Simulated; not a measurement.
# AlBH (quartet): the correlation ladder at distance Al2–H3 = 2.881 Å, 6-31G

Aim: climb from Hartree-Fock through coupled cluster and multireference methods for AlBH (quartet) at one geometry and basis, and see what each rung misses.

Program: an electronic-structure code, Gaussian basis. Level of theory: 6-31G, core rule «outside noble gas», up to 6 orbitals frozen. These are calculated values, not measurements.

Plan: UHF; CCSD(T) on ROHF; CCSD(T) on UHF; BCCD(T) on ROHF; CISD; CCSDT(Q) on ROHF; CCSDT(Q) on UHF; CISDTQ; CCSDTQ on ROHF; CCSDTQ on UHF; CASSCF and MRCISD+Q, 5 electrons in 5 orbitals; CASSCF and NEVPT2, 5 electrons in 5 orbitals; CASSCF and MRCISD+Q, 7 electrons in 9 orbitals; CASSCF and NEVPT2, 7 electrons in 9 orbitals; Full CI.

21 further runs of the same task are left out: 2 for a mislabelled method, 16 that didn't finish, 3 set aside as unsound or not needed.

**1. What is computed**

The geometry derives from a PBE0/def2-TZVP stationary point (not a proven minimum). One bond is set to the value named and the two fragments are kept rigid.

3 atoms, charge 0, spin multiplicity 4.

Atoms are counted from 1 here; the program's logs count them from 0.

Bond lengths: B1–Al2 1.937 Å.

In the tables R marks a restricted open-shell determinant and U an unrestricted one; 'valence' is the active space of 7 electrons in 9 orbitals; 'pair' is the active space of 5 electrons in 5 orbitals; energies count from the table's Hartree-Fock row.

**2. UHF**

Input file in.yaml:

```yaml
crystal:
  periodic: [false, false, false]
  atoms:
    - {symbol: B, position_ang: [0.000000, 0.000000, -2.251667]}
    - {symbol: Al, position_ang: [0.000000, 0.000000, -0.314667]}
    - {symbol: H, position_ang: [0.000000, 0.000000, 2.566333]}
basis:
  gaussian: {orbitals: 6-31G}
magnetization: {spin_polarized: true, initial_magnetization: 3}
hamiltonian: {xc: hf}
output: {orbitals: {seedname: orbitals}}
```

On the command line:

```sh
dft run in.yaml --threads 1 --pin off --events-out ev --progress --plain --max-ram 2393MiB
```

The program printed:

```text
Functional definition: HF
  name "HF"
  cite "Fock, Z. Phys. 61, 126 (1930) doi:10.1007/BF01340294"
  parent pbe
  exchange = exact_x
  correlation = 0
296 factors; integrals over basis functions are off by at most 1.2e-4 eV
mean field evaluation 1: about -7261.4126 eV, gradient 5.4e0 eV
mean field evaluation 2: about -7261.4396 eV, gradient 5.4e0 eV
mean field evaluation 4: about -7262.5418 eV, gradient 2.4e0 eV
mean field evaluation 8: about -7262.9888 eV, gradient 4.5e-1 eV
mean field evaluation 16: about -7263.0055 eV, gradient 2.5e-5 eV
mean field evaluation 32: about -7263.0055 eV, gradient 1.6e-3 eV
mean field evaluation 64: about -7263.0030 eV, gradient 3.2e-1 eV
mean field evaluation 96: about -7262.8938 eV, gradient 6.4e-2 eV
mean field evaluation 128: about -7262.3547 eV, gradient 4.8e-1 eV
mean field evaluation 160: about -7263.0055 eV, gradient 5.4e-5 eV
mean field -7263.00545496 eV, -266.9105274279 hartree, gradient 7.2e-6 eV, S^2 4.342340; 6 other end points of the search recorded, 0 dependent functions left out
reference -7263.00545496 eV, -266.9105274279 hartree; 11, 8 occupied and 13, 16 virtual orbitals, 296 factors
Total energy: -7263.00545496 eV, -266.9105274279 hartree
```

Run time: 0.33 s. Hardware: 1 thread of Arm Neoverse V1, shared host.

From the report: ⟨S²⟩ of the determinant 4.342 (pure quartet: 3.75). The determinant is far from a pure spin state, so its energy mixes those of several spin states (harmless only where they are near-degenerate, as at dissociation).

**3. CCSD(T) on ROHF**

Edit in.yaml of step 2 so:

```diff
@@ -8,4 +8,3 @@
   gaussian: {orbitals: 6-31G}
-magnetization: {spin_polarized: true, initial_magnetization: 3}
-hamiltonian: {xc: hf}
-output: {orbitals: {seedname: orbitals}}
+magnetization: {spin_polarized: false, initial_magnetization: 3}
+correlation: {method: ccsd_t, electrons: outside_noble_gas}
```

Same command.

The program printed, shortened:

```text
Functional definition: HF
  name "HF"
  cite "Fock, Z. Phys. 61, 126 (1930) doi:10.1007/BF01340294"
  parent pbe
[...]
296 factors; integrals over basis functions are off by at most 1.2e-4 eV
[...]
mean field -7262.33417938 eV, -266.8858585053 hartree, gradient 1.2e-7 eV, S^2 3.750000; 20 other end points of the search recorded, 0 dependent functions left out
[...]
determinant -7262.33417938 eV, -266.8858585053 hartree, with singles and doubles -7264.42997899 eV, -266.9628777204 hartree
determinant -7262.11726070 eV, -266.8778868909 hartree, with singles and doubles -7265.13143410 eV, -266.9886557202 hartree
determinant -7261.71734501 eV, -266.8631902602 hartree, with singles and doubles -7265.08895580 eV, -266.9870946716 hartree
determinant -7261.37475160 eV, -266.8506001848 hartree, with singles and doubles -7265.15311511 eV, -266.9894524828 hartree
[...]
determinant -7261.71734502 eV, -266.8631902606 hartree, with singles and doubles -7265.12637948 eV, -266.9884699664 hartree
determinant -7261.29091113 eV, -266.8475191044 hartree, with singles and doubles -7265.14239446 eV, -266.9890585059 hartree
determinant -7261.29091113 eV, -266.8475191044 hartree, with singles and doubles -7265.15483977 eV, -266.9895158627 hartree
unrestricted determinant -7263.00545496 eV, -266.9105274279 hartree, S^2 4.3423
6 core orbitals not correlated: weight in the atoms' cores, before any rotation towards them, 1.000 or more for the frozen orbitals, at most 0.000 for the correlated occupied ones
reference -7261.71734502 eV, -266.8631902606 hartree; 5, 2 occupied and 13, 16 virtual orbitals, 296 factors
second order -2.11637812 eV of doubles, -0.02577650 eV of singles
cycle   1  -3.40903476 eV  change   -3.0e-7 eV  update   3.1e-6
perturbative correction -0.21196200 eV, -0.0077894597 hartree
WARN: these amplitudes may be one of several solutions (largest doubles amplitude 0.37, level shift 0.17 eV)
Total energy: -7265.33834178 eV, -266.9962594371 hartree
```

Wall time 2.6 s (1 thread of Arm Neoverse V1, shared host).

From the report: correlation -3.6210 eV; T1 0.097; largest double amplitude 0.37. The report flags that the cluster equations may have other roots.

**4. CCSD(T) on UHF**

Edit in.yaml of step 3 so:

```diff
@@ -8,3 +8,3 @@
   gaussian: {orbitals: 6-31G}
-magnetization: {spin_polarized: false, initial_magnetization: 3}
+magnetization: {spin_polarized: true, initial_magnetization: 3}
 correlation: {method: ccsd_t, electrons: outside_noble_gas}
```

Launched as before.

The program printed, shortened:

```text
Functional definition: HF
  name "HF"
  cite "Fock, Z. Phys. 61, 126 (1930) doi:10.1007/BF01340294"
  parent pbe
[...]
296 factors; integrals over basis functions are off by at most 1.2e-4 eV
[...]
mean field -7263.00545496 eV, -266.9105274279 hartree, gradient 7.6e-6 eV, S^2 4.342341; 23 other end points of the search recorded, 0 dependent functions left out
determinant -7263.00545496 eV, -266.9105274279 hartree, with singles and doubles -7265.16456470 eV, -266.9898732472 hartree
determinant -7262.89419903 eV, -266.9064388478 hartree, with singles and doubles -7264.78589145 eV, -266.9759572619 hartree
determinant -7262.37177699 eV, -266.8872401919 hartree, with singles and doubles -7264.43047395 eV, -266.9628959099 hartree
determinant -7261.96440416 eV, -266.8722695166 hartree, with singles and doubles -7264.95015119 eV, -266.9819936961 hartree
[...]
determinant -7262.89419903 eV, -266.9064388478 hartree, with singles and doubles -7264.96233964 eV, -266.9824416134 hartree
determinant -7261.96440416 eV, -266.8722695166 hartree, with singles and doubles -7265.11220277 eV, -266.9879489817 hartree
determinant -7261.74746501 eV, -266.8642971497 hartree, with singles and doubles -7265.06749164 eV, -266.9863058780 hartree
6 core orbitals not correlated: weight in the atoms' cores, before any rotation towards them, 1.000 or more for the frozen orbitals, at most 0.000 for the correlated occupied ones
reference -7263.00545496 eV, -266.9105274279 hartree; 5, 2 occupied and 13, 16 virtual orbitals, 296 factors
second order -1.37109664 eV of doubles, -0.00000000 eV of singles
cycle   1  -2.20200921 eV  change   -1.7e-6 eV  update   3.9e-6
perturbative correction -0.11888357 eV, -0.0043688906 hartree
WARN: the results are in doubt because among natural orbitals full CI differs from the method by -0.100 eV
Total energy: -7265.32634774 eV, -266.9958186645 hartree
In doubt: among natural orbitals full CI differs from the method by -0.100 eV
```

Wall time 2 s (1 thread of Arm Neoverse V1, shared host).

From the report: ⟨S²⟩ of the determinant 4.342 (pure quartet: 3.75); correlation -2.3209 eV; T1 0.068; largest double amplitude 0.19. The determinant is far from a pure spin state, so its energy mixes those of several spin states (harmless only where they are near-degenerate, as at dissociation). The program marks this result as in doubt; its last lines say why.

**5. BCCD(T) on ROHF**

Edit in.yaml of step 4 so:

```diff
@@ -8,3 +8,3 @@
   gaussian: {orbitals: 6-31G}
-magnetization: {spin_polarized: true, initial_magnetization: 3}
-correlation: {method: ccsd_t, electrons: outside_noble_gas}
+magnetization: {spin_polarized: false, initial_magnetization: 3}
+correlation: {method: bccd_t, electrons: outside_noble_gas}
```

The command is unchanged.

The program printed, shortened:

```text
Functional definition: HF
  name "HF"
  cite "Fock, Z. Phys. 61, 126 (1930) doi:10.1007/BF01340294"
  parent pbe
[...]
296 factors; integrals over basis functions are off by at most 1.2e-4 eV
[...]
mean field -7262.33417938 eV, -266.8858585053 hartree, gradient 1.2e-7 eV, S^2 3.750000; 20 other end points of the search recorded, 0 dependent functions left out
[...]
determinant -7262.33417938 eV, -266.8858585053 hartree, with singles and doubles -7264.42997899 eV, -266.9628777204 hartree
determinant -7262.11726070 eV, -266.8778868909 hartree, with singles and doubles -7265.13143410 eV, -266.9886557202 hartree
determinant -7261.71734501 eV, -266.8631902602 hartree, with singles and doubles -7265.08895580 eV, -266.9870946716 hartree
determinant -7261.37475160 eV, -266.8506001848 hartree, with singles and doubles -7265.15311511 eV, -266.9894524828 hartree
[...]
determinant -7261.29091113 eV, -266.8475191044 hartree, with singles and doubles -7265.14239446 eV, -266.9890585059 hartree
determinant -7261.29091113 eV, -266.8475191044 hartree, with singles and doubles -7265.15483977 eV, -266.9895158627 hartree
unrestricted determinant -7263.00545496 eV, -266.9105274279 hartree, S^2 4.3423
6 core orbitals not correlated: weight in the atoms' cores, before any rotation towards them, 1.000 or more for the frozen orbitals, at most 0.000 for the correlated occupied ones
reference -7261.71734502 eV, -266.8631902606 hartree; 5, 2 occupied and 13, 16 virtual orbitals, 296 factors
second order -2.11637812 eV of doubles, -0.02577650 eV of singles
cycle   1  -3.47641563 eV  change   -6.7e-2 eV  update   6.2e-2
[...]
cycle  21  -3.46586399 eV  change   -8.3e-7 eV  update   6.2e-6
perturbative correction -0.15039533 eV, -0.0055269264 hartree
WARN: the results are in doubt because among natural orbitals full CI differs from the method by -0.088 eV
Total energy: -7265.33360433 eV, -266.9960853393 hartree
In doubt: among natural orbitals full CI differs from the method by -0.088 eV
```

Wall time 2.9 s (1 thread of Arm Neoverse V1, shared host).

From the report: correlation -3.6163 eV; largest double amplitude 0.16. The program marks this result as in doubt; its last lines say why.

**6. CISD**

Edit in.yaml of step 5 so:

```diff
@@ -9,2 +9,2 @@
 magnetization: {spin_polarized: false, initial_magnetization: 3}
-correlation: {method: bccd_t, electrons: outside_noble_gas}
+correlation: {active_space: {ras: {orbitals: [2, 3, 13], electrons: 7, max_holes: 2, max_particles: 2}, fixed_orbitals: true}}
```

The command is unchanged.

The program printed, shortened:

```text
Functional definition: HF
  name "HF"
  cite "Fock, Z. Phys. 61, 126 (1930) doi:10.1007/BF01340294"
  parent pbe
[...]
296 factors; integrals over basis functions are off by at most 1.2e-4 eV
[...]
mean field -7262.33417938 eV, -266.8858585053 hartree, gradient 1.2e-7 eV, S^2 3.750000; 17 other end points of the search recorded, 0 dependent functions left out
reference -7262.33417938 eV, -266.8858585053 hartree; 11, 8 occupied and 13, 16 virtual orbitals, 296 factors
state -7264.60250086 eV, -266.9692177822 hartree
Total energy: -7264.60250086 eV, -266.9692177822 hartree
```

Wall time 1.1 s (1 thread of Arm Neoverse V1, shared host).

From the report: 2,256 determinants.

**7. CCSDT(Q) on ROHF**

Edit in.yaml of step 6 so:

```diff
@@ -9,2 +9,2 @@
 magnetization: {spin_polarized: false, initial_magnetization: 3}
-correlation: {active_space: {ras: {orbitals: [2, 3, 13], electrons: 7, max_holes: 2, max_particles: 2}, fixed_orbitals: true}}
+correlation: {method: ccsdt_q, electrons: outside_noble_gas}
```

Launched as before.

The program printed, shortened:

```text
Functional definition: HF
  name "HF"
  cite "Fock, Z. Phys. 61, 126 (1930) doi:10.1007/BF01340294"
  parent pbe
[...]
497 factors; integrals over basis functions are off by at most 1.2e-7 eV
[...]
mean field -7262.33427062 eV, -266.8858618582 hartree, gradient 1.5e-6 eV, S^2 3.750000; 18 other end points of the search recorded, 0 dependent functions left out
[...]
determinant -7262.33427062 eV, -266.8858618582 hartree, with singles and doubles -7264.43007967 eV, -266.9628814204 hartree
determinant -7262.11735243 eV, -266.8778902618 hartree, with singles and doubles -7265.13152024 eV, -266.9886588859 hartree
determinant -7261.37482331 eV, -266.8506028199 hartree, with singles and doubles -7265.15318998 eV, -266.9894552339 hartree
determinant -7260.23877361 eV, -266.8088537637 hartree, with singles and doubles -7262.60164374 eV, -266.8956876394 hartree
[...]
determinant -7261.37482331 eV, -266.8506028199 hartree, with singles and doubles -7265.15184970 eV, -266.9894059798 hartree
determinant -7261.29099753 eV, -266.8475222793 hartree, with singles and doubles -7265.14247360 eV, -266.9890614143 hartree
determinant -7261.29099753 eV, -266.8475222793 hartree, with singles and doubles -7265.15491488 eV, -266.9895186231 hartree
unrestricted determinant -7263.00553146 eV, -266.9105302393 hartree, S^2 4.3423
6 core orbitals not correlated: weight in the atoms' cores, before any rotation towards them, 1.000 or more for the frozen orbitals, at most 0.000 for the correlated occupied ones
reference -7262.11735243 eV, -266.8778902618 hartree; 5, 2 occupied and 13, 16 virtual orbitals, 497 factors
second order -1.88215373 eV of doubles, -0.08432595 eV of singles
cycle   1  -2.44679103 eV  change   -4.8e-1 eV  update   1.3e-1
[...]
cycle  33  -3.29533620 eV  change   -4.2e-7 eV  update   6.3e-7
perturbative correction -0.02009841 eV, -0.0007386028 hartree
Total energy: -7265.43278703 eV, -266.9997302361 hartree
```

Wall time 4.9 s (1 thread of Arm Neoverse V1, shared host).

From the report: correlation -3.3154 eV; T1 0.125; largest double amplitude 0.27.

**8. CCSDT(Q) on UHF**

Edit in.yaml of step 7 so:

```diff
@@ -8,3 +8,3 @@
   gaussian: {orbitals: 6-31G}
-magnetization: {spin_polarized: false, initial_magnetization: 3}
+magnetization: {spin_polarized: true, initial_magnetization: 3}
 correlation: {method: ccsdt_q, electrons: outside_noble_gas}
```

Same command.

The program printed, shortened:

```text
Functional definition: HF
  name "HF"
  cite "Fock, Z. Phys. 61, 126 (1930) doi:10.1007/BF01340294"
  parent pbe
[...]
497 factors; integrals over basis functions are off by at most 1.2e-7 eV
[...]
mean field -7263.00553146 eV, -266.9105302393 hartree, gradient 1.5e-6 eV, S^2 4.342342; 19 other end points of the search recorded, 0 dependent functions left out
determinant -7263.00553146 eV, -266.9105302393 hartree, with singles and doubles -7265.16464240 eV, -266.9898761029 hartree
determinant -7262.89428266 eV, -266.9064419211 hartree, with singles and doubles -7264.78595568 eV, -266.9759596224 hartree
determinant -7262.37186915 eV, -266.8872435789 hartree, with singles and doubles -7264.43057422 eV, -266.9628995948 hartree
determinant -7261.96451360 eV, -266.8722735386 hartree, with singles and doubles -7264.95024872 eV, -266.9819972804 hartree
[...]
determinant -7262.89428266 eV, -266.9064419211 hartree, with singles and doubles -7264.96239567 eV, -266.9824436725 hartree
determinant -7261.96451360 eV, -266.8722735386 hartree, with singles and doubles -7265.11228490 eV, -266.9879520002 hartree
determinant -7261.74752295 eV, -266.8642992793 hartree, with singles and doubles -7265.06755117 eV, -266.9863080659 hartree
6 core orbitals not correlated: weight in the atoms' cores, before any rotation towards them, 1.000 or more for the frozen orbitals, at most 0.000 for the correlated occupied ones
reference -7263.00553146 eV, -266.9105302393 hartree; 5, 2 occupied and 13, 16 virtual orbitals, 497 factors
second order -1.37110442 eV of doubles, -0.00000000 eV of singles
cycle   1  -1.71152556 eV  change   -3.4e-1 eV  update   8.7e-2
[...]
cycle  42  -2.40938972 eV  change   -1.5e-7 eV  update   9.5e-8
perturbative correction -0.01793996 eV, -0.0006592812 hartree
Total energy: -7265.43286113 eV, -266.9997329594 hartree
```

It took 4.3 s on 1 thread of Arm Neoverse V1, shared host.

From the report: ⟨S²⟩ of the determinant 4.342 (pure quartet: 3.75); correlation -2.4273 eV; T1 0.085; largest double amplitude 0.29. The determinant is far from a pure spin state, so its energy mixes those of several spin states (harmless only where they are near-degenerate, as at dissociation).

**9. CISDTQ**

Edit in.yaml of step 8 so:

```diff
@@ -8,3 +8,3 @@
   gaussian: {orbitals: 6-31G}
-magnetization: {spin_polarized: true, initial_magnetization: 3}
-correlation: {method: ccsdt_q, electrons: outside_noble_gas}
+magnetization: {spin_polarized: false, initial_magnetization: 3}
+correlation: {active_space: {ras: {orbitals: [2, 3, 13], electrons: 7, max_holes: 4, max_particles: 4}, fixed_orbitals: true}}
```

Launched as before.

The program printed, shortened:

```text
Functional definition: HF
  name "HF"
  cite "Fock, Z. Phys. 61, 126 (1930) doi:10.1007/BF01340294"
  parent pbe
[...]
296 factors; integrals over basis functions are off by at most 1.2e-4 eV
[...]
mean field -7262.33417938 eV, -266.8858585053 hartree, gradient 1.2e-7 eV, S^2 3.750000; 17 other end points of the search recorded, 0 dependent functions left out
reference -7262.33417938 eV, -266.8858585053 hartree; 11, 8 occupied and 13, 16 virtual orbitals, 296 factors
state -7265.43014593 eV, -266.9996331775 hartree
Total energy: -7265.43014593 eV, -266.9996331775 hartree
```

It took 6.5 s on 1 thread of Arm Neoverse V1, shared host.

From the report: 95,744 determinants.

**10. CCSDTQ on ROHF**

Edit in.yaml of step 9 so:

```diff
@@ -9,2 +9,2 @@
 magnetization: {spin_polarized: false, initial_magnetization: 3}
-correlation: {active_space: {ras: {orbitals: [2, 3, 13], electrons: 7, max_holes: 4, max_particles: 4}, fixed_orbitals: true}}
+correlation: {method: ccsdtq, electrons: outside_noble_gas}
```

Same command.

The program printed, shortened:

```text
Functional definition: HF
  name "HF"
  cite "Fock, Z. Phys. 61, 126 (1930) doi:10.1007/BF01340294"
  parent pbe
[...]
497 factors; integrals over basis functions are off by at most 1.2e-7 eV
[...]
mean field -7262.33427062 eV, -266.8858618582 hartree, gradient 1.5e-6 eV, S^2 3.750000; 18 other end points of the search recorded, 0 dependent functions left out
[...]
determinant -7262.33427062 eV, -266.8858618582 hartree, with singles and doubles -7264.43007967 eV, -266.9628814204 hartree
determinant -7262.11735243 eV, -266.8778902618 hartree, with singles and doubles -7265.13152024 eV, -266.9886588859 hartree
determinant -7261.37482331 eV, -266.8506028199 hartree, with singles and doubles -7265.15318998 eV, -266.9894552339 hartree
determinant -7260.23877361 eV, -266.8088537637 hartree, with singles and doubles -7262.60164374 eV, -266.8956876394 hartree
[...]
determinant -7261.37482331 eV, -266.8506028199 hartree, with singles and doubles -7265.15184970 eV, -266.9894059798 hartree
determinant -7261.29099753 eV, -266.8475222793 hartree, with singles and doubles -7265.14247360 eV, -266.9890614143 hartree
determinant -7261.29099753 eV, -266.8475222793 hartree, with singles and doubles -7265.15491488 eV, -266.9895186231 hartree
unrestricted determinant -7263.00553146 eV, -266.9105302393 hartree, S^2 4.3423
6 core orbitals not correlated: weight in the atoms' cores, before any rotation towards them, 1.000 or more for the frozen orbitals, at most 0.000 for the correlated occupied ones
reference -7262.11735243 eV, -266.8778902618 hartree; 5, 2 occupied and 13, 16 virtual orbitals, 497 factors
second order -1.88215373 eV of doubles, -0.08432595 eV of singles
cycle   1  -2.44679103 eV  change   -4.8e-1 eV  update   1.3e-1
[...]
cycle  33  -3.32027859 eV  change    3.1e-8 eV  update   3.9e-7
Total energy: -7265.43763102 eV, -266.9999082494 hartree
```

Run time: 22 s. Hardware: 1 thread of Arm Neoverse V1, shared host.

From the report: correlation -3.3203 eV; T1 0.127; largest double amplitude 0.28.

(Part 1 of 2 ends here.)
